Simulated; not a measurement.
Computed properties of Rh

Rh:
```cif
data_Rh4
_chemical_formula_sum 'Rh4'
_space_group_name_H-M_alt 'Fm-3m'
_space_group_IT_number 225
_space_group_name_Hall '-F 4 2 3'
_cell_length_a 3.75413
_cell_length_b 3.75413
_cell_length_c 3.75413
_cell_angle_alpha 90.000
_cell_angle_beta 90.000
_cell_angle_gamma 90.000
loop_
_atom_site_label
_atom_site_type_symbol
_atom_site_symmetry_multiplicity
_atom_site_Wyckoff_symbol
_atom_site_fract_x
_atom_site_fract_y
_atom_site_fract_z
_atom_site_occupancy
Rh1 Rh 4 a 0.00000 0.00000 0.00000 1
```
(The calculation used a cell of 1 atom; values per cell refer to that cell.)

Space group Fm-3m (No. 225), fcc (Cu type); conventional cell a = 3.754 Å, b = 3.754 Å, c = 3.754 Å, α = 90.00°, β = 90.00°, γ = 90.00°.

Method: plane-wave PAW LDA. The cell and atoms are relaxed at this level. Other levels are named where they apply.

Cell and energy:

| Property | Value |
|---|---|
| Volume per atom | 13.23 Å³ |
| Density | 12.92 g/cm³ |

Electronic structure:

| Property | Value |
|---|---|
| Electronic character | metallic (no gap) |
| Density of states at the Fermi level | 1.2 states/eV per atom (mean over ±0.08 eV) |

Mechanics:

| Item | Result |
|---|---|
| Bulk modulus (Birch–Murnaghan fit) | 317 GPa |
| Pressure derivative B′ | 5.1 |
| Elastic constants (relaxed ions, GPa) | C11 = 499, C12 = 226, C44 = 221 |
| Mechanical stability | stable (all eigenvalues of C positive) |
| Hill bulk and shear moduli | 317 and 182 GPa |
| Young's modulus | 459 GPa |
| Poisson's ratio | 0.26 |
| Debye temperature from the elastic constants | 525 K |

Measured values beside these (the calculation is for a static lattice, so differences also hold thermal and zero-point effects unless the basis says static lattice):

| quantity | measured | LDA | basis and source |
|---|---|---|---|
| a (Å) | 3.794 | 3.754 | static lattice; 0 K; static lattice: zero-point anharmonic expansion removed; as given in Daniel Mejia-Rodriguez, S. B. Trickey, Physical review. B. (2018), arXiv:1807.09216 |
| B₀ (GPa) | 271 | 317 | static lattice; 0 K; corrected for temperature and zero-point phonon effects; as given in H. Levämäki, M. P. J. Punkkinen, K. Kokko et al., Physical Review B (2014), arXiv:1402.3671 |
| C11 (GPa) | 413 | 499 | temperature not stated; as given in Michael J. Mehl, Dimitrios A. Papaconstantopoulos, Physical review. B, Condensed matter (1996), arXiv:mtrl-th/9602003 |
| C12 (GPa) | 194 | 226 | temperature not stated; as given in Michael J. Mehl, Dimitrios A. Papaconstantopoulos, Physical review. B, Condensed matter (1996), arXiv:mtrl-th/9602003 |
| C44 (GPa) | 184 | 221 | temperature not stated; as given in Michael J. Mehl, Dimitrios A. Papaconstantopoulos, Physical review. B, Condensed matter (1996), arXiv:mtrl-th/9602003 |

The cell was relaxed with LDA under the symmetry of its start. No spin polarisation was allowed. As this level gives no gap, shear constants depend on the k-mesh and smearing (Fermi–Dirac, 0.1 eV here). On the denser mesh and wider smearing of the elastic run this cell carries a stress of 0.4 GPa. Spin–orbit coupling is left out wherever it is not named.

Potentials: the earlier of the program's two PAW sets. The files were generated under PBE; for other functionals the program regenerates the frozen cores, and for LDA and PBEsol the local potential too.
